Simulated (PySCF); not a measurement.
# HF (hydrogen fluoride) at BHLYP/cc-pVTZ

Aim: the energy change on altering one bond length of HF (hydrogen fluoride) at BHLYP/cc-pVTZ, from 2 runs. Input form: a Python script.

The calculation is run with PySCF 2.14.0.

4 further runs of the same task are left out: 4 set aside as unsound or not needed.

**The experiment to reproduce.**

From NIST CCCBDB, for the gas: dipole moment 1.82 D.

The runs below are set against these values where they give the same quantity.

### Step 1. The molecule

HF has 2 atoms, charge 0, and is taken as a singlet. SMILES: `F`. The coordinates come from a PBE0-D4/def2-TZVP relaxation.

Bond lengths: F1–H2 0.920 Å.

### Step 2. A single-point energy at BHLYP/cc-pVTZ

Input file run.py:

```python
from pyscf import gto, dft

mol = gto.M(
    atom='F -0.390000 0.144600 -0.196400; H 0.390000 -0.144600 0.196400',
    basis='cc-pvtz',
    max_memory=1860,
    verbose=3,
    charge=0,
)

ks = dft.RKS(mol)
ks.xc = 'bhandhlyp'
ks.grids.level = 5
ks.conv_tol = 1e-10
ks.kernel()
if not ks.converged:
    ks = ks.newton().run(ks.mo_coeff, ks.mo_occ)

e_final = ks.e_tot
print('E = %.10f Eh' % e_final)
```

Run with:

```console
$ OMP_NUM_THREADS=1 python run.py
```

Standard output:

```text
converged SCF energy = -100.443345836381
E = -100.4433458364 Eh
```

Wall time 1.9 s (1 thread of Arm Neoverse V1, shared host); peak memory 0.23 GiB.

### Step 3. The distorted shape

Input file calc.py:

```python
from pyscf import gto, dft

mol = gto.Mole()
mol.atom = [
    ('F', (-0.507038, 0.187994, -0.255339)),
    ('H', (0.390000, -0.144600, 0.196400)),
]
mol.spin = 0
mol.basis = 'cc-pvtz'
mol.verbose = 3
mol.max_memory = 1860
mol.charge = 0
mol.build()

mf = dft.RKS(mol)
mf.xc = 'bhandhlyp'
mf.conv_tol = 1e-10
mf.grids.level = 5
mf.kernel()
if not mf.converged:
    mf = mf.newton().run(mf.mo_coeff, mf.mo_occ)

e_final = mf.e_tot
print('Final energy', e_final)
```

Run with:

```console
$ OMP_NUM_THREADS=1 python calc.py
```

Standard output:

```text
converged SCF energy = -100.424911477321
Final energy -100.42491147732062
```

It took 1.9 s on 1 thread of Arm Neoverse V1, shared host; peak memory 0.23 GiB.

### Step 4. Summary of results

At BHLYP/cc-pVTZ:

| quantity | value |
| --- | --- |
| first shape: total energy | -100.44335 Eh |
| first shape: dipole moment | 1.88 D |
| first shape: HOMO energy | -13.73 eV |
| first shape: LUMO energy | 1.66 eV |
| first shape: HOMO–LUMO gap | 15.38 eV |
| distorted shape: total energy | -100.42491 Eh |
| distorted shape: dipole moment | 2.12 D |
| distorted shape: HOMO energy | -13.39 eV |
| distorted shape: LUMO energy | 0.76 eV |
| distorted shape: HOMO–LUMO gap | 14.15 eV |
| energy change with the F1–H2 bond stretched from 0.920 to 1.058 Å | 0.502 eV |

In words: With the F1–H2 bond stretched from 0.920 to 1.058 Å the energy rises by 0.50 eV (48.4 kJ/mol). The first shape isn't relaxed at this level, so the change isn't measured from a minimum. Experiment gives 1.82 D for the dipole moment (NIST CCCBDB), so the computed value is 0.06 D (4 %) too high.
